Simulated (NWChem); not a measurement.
# HF/6-31G(d) (spherical functions) run of C2H7N (dimethylamine)

We compute the polarisability of C2H7N (dimethylamine). 

Program for the calculation: NWChem 7.3.0.

2 further runs of the same task are left out: 2 set aside as unsound or not needed.

### Step 1. The molecule

C2H7N has 10 atoms, charge 0, and is taken as a singlet. SMILES: `CNC`. The shape is that of a PBE0-D4/def2-TZVP optimisation.

Bond lengths: C1–N2 1.445 Å, N2–C3 1.445 Å, C1–H4 1.092 Å, C1–H5 1.094 Å, C1–H6 1.104 Å, N2–H7 1.011 Å, C3–H8 1.094 Å, C3–H9 1.092 Å, C3–H10 1.104 Å. Some angles: C1–N2–C3 112.8°, C1–N2–H7 109.8°, C3–N2–H7 109.8°, N2–C1–H4 110.0°, N2–C1–H5 109.4°, N2–C1–H6 114.0°, N2–C3–H8 109.4°, N2–C3–H9 110.0°, N2–C3–H10 114.0°, H4–C1–H5 107.5°.

### Step 2. The response to a field at HF/6-31G(d) (spherical functions)

c2h7n.nw

```
START c2h7n
memory 2200 mb
charge 0

GEOMETRY units angstrom noautosym nocenter noautoz
   C     -0.856700     0.407300    -0.748800
   N     -0.459900    -0.174400     0.512500
   C      0.945800    -0.503900     0.558500
   H     -1.910600     0.690500    -0.714000
   H     -0.740700    -0.334800    -1.544500
   H     -0.268400     1.295100    -1.038900
   H     -0.689100     0.456900     1.268600
   H      1.158300    -1.294800    -0.167100
   H      1.207400    -0.885700     1.547500
   H      1.613700     0.343700     0.326200
END

BASIS "ao basis" spherical bse
   * library 6-31G*
END

SCF
   thresh 0.001
   maxiter 80
   noprint "final vectors analysis"
END

PROPERTY
   response 1 0
END

TASK scf property
```

Run with:

```sh
$ nwchem c2h7n.nw > c2h7n.out
```

Q: Predict the results. Wanted: total energy; dipole moment; mean static polarisability.

Answer, from the run:

At HF/6-31G* (spherical functions):

```
                  quantity          value
              total energy  -134.23758 Eh
             dipole moment         1.14 D
mean static polarisability     28.6 bohr³
```

In words: Mulliken charges run from -0.69 on N2 to +0.34 on H7. Experiment gives 1.03 D for the dipole moment (NIST CCCBDB), so the computed value is 0.11 D (10 %) too high. The measured mean polarisability is 36.8 bohr³ (NIST CCCBDB); the computed value is 8.2 bohr³ (22 %) too low.

**Sources of the measured values.**

From NIST CCCBDB, for the gas: dipole moment 1.03 D; mean polarisability 36.76 bohr³.

Run time: the NWChem run behind this (10 atoms in its input) took 8.1 s of wall time on one thread of AMD EPYC 7R43 (Zen 3). The host was shared, so the time is rough.
